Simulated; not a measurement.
# CH₄LiO+ (SMILES [Li][CH2][OH2+]): single points off equilibrium

The atoms stand at a structure displaced at random from a GFN2-xTB minimum. How far do the functionals agree with CCSD(T) there?

Computed with an electronic-structure code, Gaussian basis. Level: single points in def2-TZVPP.

Correlated methods freeze the cores. The outer core shell of Li, Na, Mg and K is correlated.

**1. Starting geometry**

SMILES `[Li][CH2][OH2+]`, 7 atoms, charge 1, spin multiplicity 1.

Atoms are counted from 1 here; the program's logs count them from 0.

Bond lengths: Li1–C2 1.992 Å, C2–O3 1.539 Å, C2–H4 1.066 Å, C2–H5 1.071 Å, O3–H6 1.006 Å, O3–H7 0.959 Å. Angles: Li1–C2–O3 135.6°, Li1–C2–H4 108.1°, Li1–C2–H5 106.5°, O3–C2–H4 97.4°, O3–C2–H5 100.8°, H4–C2–H5 105.1°, C2–O3–H6 114.1°, C2–O3–H7 107.1°, H6–O3–H7 101.0°.

Coordinates:

```xyz
7

Li   -1.4460   -1.6370    0.6130
C    -0.3943   -0.1903   -0.2649
O     0.8794    0.6046    0.0736
H    -1.0399    0.6442   -0.4157
H    -0.1569   -0.5416   -1.2481
H     0.8618    1.0427    0.9795
H     1.5869   -0.0324    0.1913
```

**2. CCSD(T)/def2-TZVPP**

run/in.yaml reads:

```yaml
crystal:
  periodic: [false, false, false]
  atoms:
    - {symbol: Li, position_ang: [-1.446000, -1.637000, 0.613000]}
    - {symbol: C, position_ang: [-0.394300, -0.190300, -0.264900]}
    - {symbol: O, position_ang: [0.879400, 0.604600, 0.073600]}
    - {symbol: H, position_ang: [-1.039900, 0.644200, -0.415700]}
    - {symbol: H, position_ang: [-0.156900, -0.541600, -1.248100]}
    - {symbol: H, position_ang: [0.861800, 1.042700, 0.979500]}
    - {symbol: H, position_ang: [1.586900, -0.032400, 0.191300]}
basis:
  gaussian: {orbitals: def2-TZVPP}
total_charge: 1
correlation: {method: ccsd_t}
output: {forces: true}
```

The command line of these runs was not kept.

The log of the run (excerpt; [...] marks lines left out):

```text
Functional definition: HF
  name "HF"
  cite "Fock, Z. Phys. 61, 126 (1930) doi:10.1007/BF01340294"
  parent pbe
[...]
848 factors; integrals over basis functions are off by at most 9.3e-4 eV
[...]
mean field -3327.29804795 eV, -122.2759479385 hartree, gradient 2.0e-6 eV, S^2 0.000000; 0 other end points of the search recorded, 0 dependent functions left out
2 core orbitals not correlated: weight in the atoms' cores, before any rotation towards them, 1.000 or more for the frozen orbitals, at most 0.000 for the correlated occupied ones
reference -3327.29804795 eV, -122.2759479385 hartree; 8, 8 occupied and 127, 127 virtual orbitals, 848 factors
second order -12.45843824 eV of doubles, -0.00000000 eV of singles
cycle   1  -12.79914562 eV  change   -3.4e-1 eV  update   6.2e-2
[...]
cycle  10  -13.12471794 eV  change    9.6e-6 eV  update   9.3e-6
perturbative correction -0.41074920 eV, -0.0150947549 hartree
[...]
Total energy: -3340.83351509 eV, -122.7733671812 hartree
Atom 0 at    -1.446000    -1.637000     0.613000 Å, force    -0.108261    -0.293261     0.324782 eV/Å
Atom 1 at    -0.394300    -0.190300    -0.264900 Å, force    -0.489171    -0.303532     0.677250 eV/Å
Atom 2 at     0.879400     0.604600     0.073600 Å, force     0.926918     0.888027     1.811041 eV/Å
Atom 3 at    -1.039900     0.644200    -0.415700 Å, force    -0.770341     0.651878    -0.299130 eV/Å
Atom 4 at    -0.156900    -0.541600    -1.248100 Å, force     0.374593    -0.044598    -0.793478 eV/Å
Atom 5 at     0.861800     1.042700     0.979500 Å, force    -0.479066    -0.533007    -1.458965 eV/Å
Atom 6 at     1.586900    -0.032400     0.191300 Å, force     0.545328    -0.365507    -0.261500 eV/Å
Dipole moment:    -0.453017    -0.863419     0.718351 e Å
```

Wall time 14 s (4 threads, shared host); peak memory 1.6 GiB.

**3. PBE0-D4/def2-TZVPP**

run/in.yaml: that of step 2 with these lines changed.

```diff
@@ -13,3 +13,3 @@
 total_charge: 1
-correlation: {method: ccsd_t}
-output: {forces: true}
+hamiltonian: {xc: pbe0, dispersion: d4}
+output: {forces: true, orbitals: {seedname: orbitals}}
```

The log of the run (excerpt; [...] marks lines left out):

```text
Functional definition: PBE0
  name "PBE0"
  cite "Adamo & Barone, J. Chem. Phys. 110, 6158 (1999) doi:10.1063/1.478522"
  cite "Perdew, Burke & Ernzerhof, Phys. Rev. Lett. 77, 3865 (1996) doi:10.1103/PhysRevLett.77.3865"
[... 1 set-up line as earlier in the session ...]
[...]
712 factors; their error is unknown
[...]
mean field -3342.97155956 eV, -122.8519388662 hartree, gradient 1.2e-5 eV, S^2 0.000000; 0 other end points of the search recorded, 0 dependent functions left out
[...]
reference -3342.97158617 eV, -122.8519398441 hartree; 10, 10 occupied and 127, 127 virtual orbitals, 712 factors
Total energy: -3343.01544008 eV, -122.8535514456 hartree
Atom 0 at    -1.446000    -1.637000     0.613000 Å, force    -0.045363    -0.210610     0.278016 eV/Å
Atom 1 at    -0.394300    -0.190300    -0.264900 Å, force    -0.244361    -0.187521     0.776038 eV/Å
Atom 2 at     0.879400     0.604600     0.073600 Å, force     0.702390     0.651182     1.890480 eV/Å
Atom 3 at    -1.039900     0.644200    -0.415700 Å, force    -0.796172     0.652595    -0.305702 eV/Å
Atom 4 at    -0.156900    -0.541600    -1.248100 Å, force     0.354266    -0.063360    -0.811659 eV/Å
Atom 5 at     0.861800     1.042700     0.979500 Å, force    -0.484673    -0.514175    -1.518150 eV/Å
Atom 6 at     1.586900    -0.032400     0.191300 Å, force     0.513913    -0.328112    -0.309023 eV/Å
Dipole moment:    -0.434361    -0.842544     0.709688 e Å
```

Wall time 0.5 s (4 threads, shared host); peak memory 0.22 GiB.

**4. wB97M-V/def2-TZVPP**

run/in.yaml: that of step 3 with these lines changed.

```diff
@@ -13,3 +13,3 @@
 total_charge: 1
-hamiltonian: {xc: pbe0, dispersion: d4}
-output: {forces: true, orbitals: {seedname: orbitals}}
+hamiltonian: {xc: {name: wB97M-V}}
+output: {forces: true}
```

The log in run was not kept; the run's report gives a total energy of -3345.518487 eV.

It took 1.4 s on 4 threads, shared host; peak memory 0.29 GiB.

**5. r2SCAN-D4/def2-TZVPP**

run/in.yaml: that of step 4 with these lines changed.

```diff
@@ -13,3 +13,3 @@
 total_charge: 1
-hamiltonian: {xc: {name: wB97M-V}}
+hamiltonian: {xc: r2scan, dispersion: d4}
 output: {forces: true}
```

The log in run was not kept; the run's report gives a total energy of -3345.189457 eV.

Run time: 0.7 s. Hardware: 4 threads, shared host; peak memory 0.16 GiB.

**6. PBE-D4/def2-TZVPP**

run/in.yaml: that of step 5 with these lines changed.

```diff
@@ -13,3 +13,3 @@
 total_charge: 1
-hamiltonian: {xc: r2scan, dispersion: d4}
+hamiltonian: {xc: pbe, dispersion: d4}
 output: {forces: true}
```

The log in run was not kept; the run's report gives a total energy of -3342.704184 eV.

Run time: 0.4 s. Hardware: 4 threads, shared host; peak memory 0.14 GiB.

**7. revPBE-D4/def2-TZVPP**

run/in.yaml: that of step 6 with these lines changed.

```diff
@@ -13,3 +13,3 @@
 total_charge: 1
-hamiltonian: {xc: pbe, dispersion: d4}
+hamiltonian: {xc: {name: revPBE}, dispersion: d4}
 output: {forces: true}
```

The log of the run (excerpt; [...] marks lines left out):

```text
Functional definition: revPBE
  name "revPBE"
  cite "Zhang & Yang, Phys. Rev. Lett. 80, 890 (1998) doi:10.1103/PhysRevLett.80.890"
[... 1 set-up line as earlier in the session ...]
[...]
712 factors; their error is unknown
[...]
mean field -3346.07876275 eV, -122.9661264773 hartree, gradient 1.1e-5 eV, S^2 0.000000; 0 other end points of the search recorded, 0 dependent functions left out
[...]
reference -3346.07881372 eV, -122.9661283506 hartree; 10, 10 occupied and 127, 127 virtual orbitals, 712 factors
Total energy: -3346.28210886 eV, -122.9735993091 hartree
Atom 0 at    -1.446000    -1.637000     0.613000 Å, force    -0.120062    -0.301715     0.323361 eV/Å
Atom 1 at    -0.394300    -0.190300    -0.264900 Å, force    -0.512253    -0.540123     0.942583 eV/Å
Atom 2 at     0.879400     0.604600     0.073600 Å, force     0.786949     1.127392     1.381206 eV/Å
Atom 3 at    -1.039900     0.644200    -0.415700 Å, force    -0.962469     0.869222    -0.354722 eV/Å
Atom 4 at    -0.156900    -0.541600    -1.248100 Å, force     0.404195    -0.151009    -1.071690 eV/Å
Atom 5 at     0.861800     1.042700     0.979500 Å, force    -0.481498    -0.320717    -1.017948 eV/Å
Atom 6 at     1.586900    -0.032400     0.191300 Å, force     0.885137    -0.683051    -0.202790 eV/Å
Dipole moment:    -0.425048    -0.828044     0.698220 e Å
```

Wall time 0.4 s (4 threads, shared host); peak memory 0.15 GiB.

**8. BLYP-D4/def2-TZVPP**

run/in.yaml: that of step 7 with these lines changed.

```diff
@@ -13,3 +13,3 @@
 total_charge: 1
-hamiltonian: {xc: {name: revPBE}, dispersion: d4}
+hamiltonian: {xc: {name: BLYP}, dispersion: d4}
 output: {forces: true}
```

The log in run was not kept; the run's report gives a total energy of -3346.191736 eV.

Run time: 0.45 s. Hardware: 4 threads, shared host; peak memory 0.14 GiB.

**9. Side by side**

| method | RMS force component (eV/Å) | RMS error against CCSD(T) (eV/Å) | angle to CCSD(T) forces (°) |
| --- | --- | --- | --- |
| CCSD(T) | 0.722 | reference | reference |
| PBE0-D4 | 0.708 | 0.102 | 8.1 |
| wB97M-V | 0.710 | 0.057 | 4.4 |
| r2SCAN-D4 | 0.716 | 0.038 | 3.0 |
| PBE-D4 | 0.700 | 0.226 | 18.2 |
| revPBE-D4 | 0.732 | 0.221 | 17.5 |
| BLYP-D4 | 0.723 | 0.221 | 17.6 |

Energy less the free neutral atoms in their ground states at the same level (atoms from separate runs):

Differences are taken before rounding.

| method | rung | energy less atoms (kJ/mol) | from CCSD(T) (kJ/mol) |
| --- | --- | --- | --- |
| PBE-D4 | GGA | -1512.5 | -73.0 |
| revPBE-D4 | GGA | -1453.7 | -14.2 |
| BLYP-D4 | GGA | -1485.8 | -46.3 |
| r2SCAN-D4 | meta-GGA | -1477.3 | -37.7 |
| PBE0-D4 | hybrid | -1466.0 | -26.5 |
| wB97M-V | range-separated hybrid | -1505.6 | -66.1 |
| Hartree-Fock | wavefunction | -882.0 | +557.6 |
| MP2 | wavefunction | -1457.3 | -17.8 |
| CCSD | wavefunction | -1412.8 | +26.8 |
| CCSD(T) | wavefunction | -1439.6 | 0 |

What each level took, beside its miss in the forces (shared host):

| method | time | RMS force error (eV/Å) |
| --- | --- | --- |
| CCSD(T) | 14 s | 0 |
| PBE0-D4 | 0.5 s | 0.102 |
| wB97M-V | 1.4 s | 0.057 |
| r2SCAN-D4 | 0.7 s | 0.038 |
| PBE-D4 | 0.4 s | 0.226 |
| revPBE-D4 | 0.4 s | 0.221 |
| BLYP-D4 | 0.45 s | 0.221 |

**10. What came out**

| quantity | value |
| --- | --- |
| energy less free atoms, CCSD(T)/def2-TZVPP | -1439.6 kJ/mol |
| RMS force component | 0.700 to 0.732 eV/Å over the methods |
| RMS force error | PBE0-D4 0.102, wB97M-V 0.057, r2SCAN-D4 0.038, PBE-D4 0.226, revPBE-D4 0.221, BLYP-D4 0.221 eV/Å |
| HOMO and LUMO, PBE0-D4 | -11.46 and -5.21 eV |
| T1 diagnostic | 0.009 |

What this shows: Against CCSD(T) the functionals' energies less atoms differ by -73.0 to -14.2 kJ/mol, PBE-D4 by -73.0 kJ/mol. The reference is not at the basis limit: in triple zeta CCSD(T) underbinds, which counts against methods that bind more; the gaps are no ranking. On forces the order runs from r2SCAN-D4 to PBE-D4. Frozen-core CCSD(T) forces in triple zeta carry basis errors of their own, and this is one geometry, so small gaps rank nothing.
